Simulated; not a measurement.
Results of r²SCAN-D4 (plane waves, PAW) for zinc-blende CuCl.

Settings: plane-wave cutoff 500 eV, 10×10×10 k mesh, gaussian smearing 0.02 eV, no spin polarisation, scalar-relativistic PAW data made under PBE.

Cell (relaxed at this level):

```xyz
2
Lattice="0.0000 2.6656 2.6656 2.6656 0.0000 2.6656 2.6656 2.6656 0.0000" Properties=species:S:1:pos:R:3 pbc="T T T"
Cu     0.0000     0.0000     0.0000
Cl     1.3328     1.3328     1.3328
```

Task: Give the computed band gap.

Result: 
* **band gap**: 1.00 eV (on the SCF k mesh)

Measured, for comparison: band gap 3.39 eV (2 K, zero-point motion not removed; as tabulated in arXiv:1206.3780). Computed (rounded) less measured: band gap -2.39 eV.

Computed values are for the static lattice.

Cost on a shared machine: roughly 22 core-seconds.

The program is a first-principles code.
